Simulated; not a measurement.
### Question
K₂S (anti-fluorite, Fm-3m) is relaxed with DFT-r²SCAN with PAW potentials. What lattice parameters of the conventional cell result?

### Answer
a = 7.406 Å.

### Question
Is it a metal or does it have a gap at this level?

### Answer
A gap of 2.75 eV, indirect.

Measured, for comparison: a (Å) 7.391 [temperature not stated; as given in Syrotyuk, Shved, Condensed Matter Physics (2015), arXiv:1510.06546] against 7.406. The calculation is for a static lattice.

Symmetry was held in the r²SCAN relaxation; of distortions, only those at the zone centre were tested.

Potentials: the later of the program's two PAW sets.
